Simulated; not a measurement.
**Al2F (doublet): correlated methods under varied settings**

Aim: run Al2F (doublet) at one geometry under a spread of methods and options, and see what each costs and gives.

Program: an electronic-structure code, Gaussian basis. Level of theory: the settings change from run to run. These are calculated values, not measurements.

32 further runs of the same task are left out: 11 for a known fault of the program, 9 that didn't finish, 12 set aside as unsound or not needed.

**1. The geometry**

The geometry is a PBE0/def2-TZVP stationary point (not a proven minimum) of the parent state, kept for this charge and spin.

3 atoms, charge 0, spin multiplicity 2.

Atoms are counted from 1 here; the program's logs count them from 0.

Bond lengths: Al1–Al2 2.338 Å, Al2–F3 1.647 Å. Angles: Al1–Al2–F3 180.0°.

**2. BCCD on UHF/STO-3G**

File in.yaml:

```yaml
crystal:
  periodic: [false, false, false]
  atoms:
    - {symbol: Al, position_ang: [0.000000, 0.000000, 2.107800]}
    - {symbol: Al, position_ang: [0.000000, 0.000000, -0.230400]}
    - {symbol: F, position_ang: [0.000000, 0.000000, -1.877400]}
basis:
  gaussian: {orbitals: STO-3G}
magnetization: {spin_polarized: true, initial_magnetization: 1}
correlation: {method: bccd, electrons: outside_noble_gas}
accuracy: high
```

Command:

```console
$ dft run in.yaml --threads 1 --pin off --events-out ev --progress --plain --max-ram 2393MiB
```

Log, cut to the lines that bear on the results:

```text
Functional definition: HF
  name "HF"
  cite "Fock, Z. Phys. 61, 126 (1930) doi:10.1007/BF01340294"
  parent pbe
[...]
395 factors; integrals over basis functions are off by at most 3.9e-8 eV
[...]
mean field -15671.24443385 eV, -575.9076105929 hartree, gradient 2.0e-8 eV, S^2 0.753288; 7 other end points of the search recorded, 0 dependent functions left out
determinant -15671.24443385 eV, -575.9076105929 hartree, with singles and doubles -15673.68548644 eV, -575.9973176210 hartree
determinant -15668.28527017 eV, -575.7988633334 hartree, with singles and doubles -15670.80576656 eV, -575.8914898676 hartree
11 core orbitals not correlated: weight in the atoms' cores, before any rotation towards them, 0.999 or more for the frozen orbitals, at most 0.000 for the correlated occupied ones
reference -15671.24443385 eV, -575.9076105929 hartree; 7, 6 occupied and 5, 6 virtual orbitals, 395 factors
second order -1.78669424 eV of doubles, -0.00000000 eV of singles
cycle   1  -2.05373275 eV  change   -3.4e-1 eV  update   1.0e-1
[...]
cycle  28  -2.40373580 eV  change   6.9e-11 eV  update   1.0e-9
WARN: these amplitudes may be one of several solutions (largest doubles amplitude 0.12, level shift 0.85 eV)
Total energy: -15673.64816965 eV, -575.9959462544 hartree
```

Run time: 3.4 s. Hardware: 1 thread of Intel Xeon at 2.50GHz, shared host.

From the report: ⟨S²⟩ of the determinant 0.753 (pure doublet: 0.75); correlation -2.4037 eV; largest double amplitude 0.12. The report flags that the cluster equations may have other roots.

**3. CISD/6-31G***

File in.yaml:

```yaml
crystal:
  periodic: [false, false, false]
  atoms:
    - {symbol: Al, position_ang: [0.000000, 0.000000, 2.107800]}
    - {symbol: Al, position_ang: [0.000000, 0.000000, -0.230400]}
    - {symbol: F, position_ang: [0.000000, 0.000000, -1.877400]}
basis:
  gaussian: {orbitals: "6-31G*"}
magnetization: {spin_polarized: false, initial_magnetization: 1}
correlation: {active_space: {ras: {orbitals: [6, 1, 35], electrons: 13, max_holes: 2, max_particles: 2}, fixed_orbitals: true}}
```

The command is unchanged.

Log:

```text
Functional definition: HF
  name "HF"
  cite "Fock, Z. Phys. 61, 126 (1930) doi:10.1007/BF01340294"
  parent pbe
  exchange = exact_x
  correlation = 0
455 factors; integrals over basis functions are off by at most 9.1e-4 eV
mean field evaluation 1: about -15868.5859 eV, gradient 3.0e1 eV
mean field evaluation 2: about -15868.6049 eV, gradient 3.0e1 eV
mean field evaluation 4: about -15870.7719 eV, gradient 1.9e0 eV
mean field evaluation 8: about -15870.8205 eV, gradient 3.0e-1 eV
mean field evaluation 16: about -15870.6203 eV, gradient 3.2e0 eV
mean field evaluation 32: about -15868.6056 eV, gradient 3.0e1 eV
mean field -15870.82449791 eV, -583.2420426669 hartree, gradient 4.6e-6 eV, S^2 0.750000; 4 other end points of the search recorded, 0 dependent functions left out
reference -15870.82449791 eV, -583.2420426669 hartree; 18, 17 occupied and 35, 36 virtual orbitals, 455 factors
state -15877.87979320 eV, -583.5013199864 hartree
Total energy: -15877.87979320 eV, -583.5013199864 hartree
```

It took 16 s on 1 thread of Intel Xeon at 2.50GHz, shared host.

From the report: 31,900 determinants.

**4. BCCD on ROHF/6-31G**

File in.yaml:

```yaml
crystal:
  periodic: [false, false, false]
  atoms:
    - {symbol: Al, position_ang: [0.000000, 0.000000, 2.107800]}
    - {symbol: Al, position_ang: [0.000000, 0.000000, -0.230400]}
    - {symbol: F, position_ang: [0.000000, 0.000000, -1.877400]}
basis:
  gaussian: {orbitals: 6-31G}
magnetization: {spin_polarized: false, initial_magnetization: 1}
correlation: {method: bccd, electrons: outside_noble_gas}
accuracy: high
```

Launched as before.

Log, cut to the lines that bear on the results:

```text
Functional definition: HF
  name "HF"
  cite "Fock, Z. Phys. 61, 126 (1930) doi:10.1007/BF01340294"
  parent pbe
[...]
683 factors; integrals over basis functions are off by at most 3.7e-9 eV
[...]
mean field -15869.48707132 eV, -583.1928931462 hartree, gradient 3.3e-8 eV, S^2 0.750000; 5 other end points of the search recorded, 0 dependent functions left out
[...]
determinant -15869.48707132 eV, -583.1928931462 hartree, with singles and doubles -15874.85532872 eV, -583.3901729670 hartree
determinant -15867.84447457 eV, -583.1325288290 hartree, with singles and doubles -15873.13466137 eV, -583.3269396082 hartree
determinant -15866.94691651 eV, -583.0995441787 hartree, with singles and doubles -15872.60963234 eV, -583.3076451471 hartree
determinant -15866.07643098 eV, -583.0675544255 hartree, with singles and doubles -15871.79289105 eV, -583.2776304584 hartree
11 core orbitals not correlated: weight in the atoms' cores, before any rotation towards them, 1.000 or more for the frozen orbitals, at most 0.000 for the correlated occupied ones
reference -15869.48707132 eV, -583.1928931462 hartree; 7, 6 occupied and 17, 18 virtual orbitals, 683 factors
second order -4.85758287 eV of doubles, -0.00804910 eV of singles
cycle   1  -5.34612985 eV  change    2.2e-2 eV  update   1.3e-2
[...]
cycle  25  -5.34455576 eV  change   1.6e-10 eV  update  7.5e-10
Total energy: -15874.83162708 eV, -583.3893019477 hartree
```

Wall time 10 s (1 thread of Intel Xeon at 2.50GHz, shared host).

From the report: correlation -5.3446 eV; largest double amplitude 0.11.

**5. MRCISD+Q(relaxed)(11,7)/6-31G**

Edit in.yaml of step 4 so:

```diff
@@ -9,3 +9,2 @@
 magnetization: {spin_polarized: false, initial_magnetization: 1}
-correlation: {method: bccd, electrons: outside_noble_gas}
-accuracy: high
+correlation: {method: fic_mrcisd_q_relaxed, electrons: valence, active_space: {window: {electrons: 11, orbitals: 7}}}
```

Same command.

Log, cut to the lines that bear on the results:

```text
Functional definition: HF
  name "HF"
  cite "Fock, Z. Phys. 61, 126 (1930) doi:10.1007/BF01340294"
  parent pbe
[...]
356 factors; integrals over basis functions are off by at most 1.3e-4 eV
[...]
mean field -15869.48699117 eV, -583.1928902007 hartree, gradient 1.5e-6 eV, S^2 0.750000; 2 other end points of the search recorded, 0 dependent functions left out
reference -15869.48699117 eV, -583.1928902007 hartree; 18, 17 occupied and 17, 18 virtual orbitals, 356 factors
state -15869.92861120 eV, -583.2091194375 hartree
contracted CI cycle   1: correlation 0.00000000 eV, 0.0000000000 hartree, residual 2.02e1 eV
contracted CI cycle   2: correlation -4.10936129 eV, -0.1510162422 hartree, residual 5.02e0 eV
contracted CI cycle   3: correlation -4.44216115 eV, -0.1632464114 hartree, residual 1.94e0 eV
contracted CI cycle   4: correlation -4.50102878 eV, -0.1654097567 hartree, residual 8.38e-1 eV
[...]
contracted CI cycle   4: correlation -4.60745668 eV, -0.1693209100 hartree, residual 4.18e-1 eV
contracted CI cycle   5: correlation -4.61018156 eV, -0.1694210476 hartree, residual 1.28e-1 eV
contracted CI cycle   6: correlation -4.61049966 eV, -0.1694327374 hartree, residual 5.56e-2 eV
contracted CI cycle   7: correlation -4.61054926 eV, -0.1694345602 hartree, residual 1.59e-2 eV
contracted CI cycle   8: correlation -4.61055365 eV, -0.1694347215 hartree, residual 5.92e-3 eV
contracted CI cycle   9: correlation -4.61055421 eV, -0.1694347422 hartree, residual 2.13e-3 eV
contracted CI cycle  10: correlation -4.61055428 eV, -0.1694347447 hartree, residual 8.42e-4 eV
state -15869.87287121 eV, -583.2070710308 hartree; corrected -15874.87814860 eV, -583.3910115821 hartree
state -15869.92861120 eV, -583.2091194375 hartree; corrected -15874.90273870 eV, -583.3919152515 hartree
[...]
WARN: 1 active orbitals are nearly empty or full. The corrections depend on them more than the energy does, and are more stable in an active space without them
Total energy: -15874.90273870 eV, -583.3919152515 hartree
```

Wall time 18 s (1 thread of Intel Xeon at 2.50GHz, shared host).

From the report: 75 determinants; active occupations 2.00, 2.00, 2.00, 2.00, 1.99, 1.00, 0.01. 

**6. CASSCF(9,5)/6-31G**

Edit in.yaml of step 5 so:

```diff
@@ -9,2 +9,2 @@
 magnetization: {spin_polarized: false, initial_magnetization: 1}
-correlation: {method: fic_mrcisd_q_relaxed, electrons: valence, active_space: {window: {electrons: 11, orbitals: 7}}}
+correlation: {active_space: {window: {electrons: 9, orbitals: 5}}}
```

The command is unchanged.

Log:

```text
Functional definition: HF
  name "HF"
  cite "Fock, Z. Phys. 61, 126 (1930) doi:10.1007/BF01340294"
  parent pbe
  exchange = exact_x
  correlation = 0
356 factors; integrals over basis functions are off by at most 1.3e-4 eV
mean field evaluation 1: about -15867.2973 eV, gradient 3.0e1 eV
mean field evaluation 2: about -15867.3685 eV, gradient 3.0e1 eV
mean field evaluation 4: about -15869.4366 eV, gradient 1.4e0 eV
mean field evaluation 8: about -15869.4838 eV, gradient 2.5e-1 eV
mean field evaluation 16: about -15869.3568 eV, gradient 2.4e0 eV
mean field -15869.48699117 eV, -583.1928902007 hartree, gradient 1.5e-6 eV, S^2 0.750000; 2 other end points of the search recorded, 0 dependent functions left out
reference -15869.48699117 eV, -583.1928902007 hartree; 18, 17 occupied and 17, 18 virtual orbitals, 356 factors
state -15869.48699117 eV, -583.1928902007 hartree
Total energy: -15869.48699117 eV, -583.1928902007 hartree
```

Wall time 4.2 s (1 thread of Intel Xeon at 2.50GHz, shared host).

From the report: 5 determinants; active occupations 2.00, 2.00, 2.00, 2.00, 1.00. 

(Part 1 of 2 ends here.)
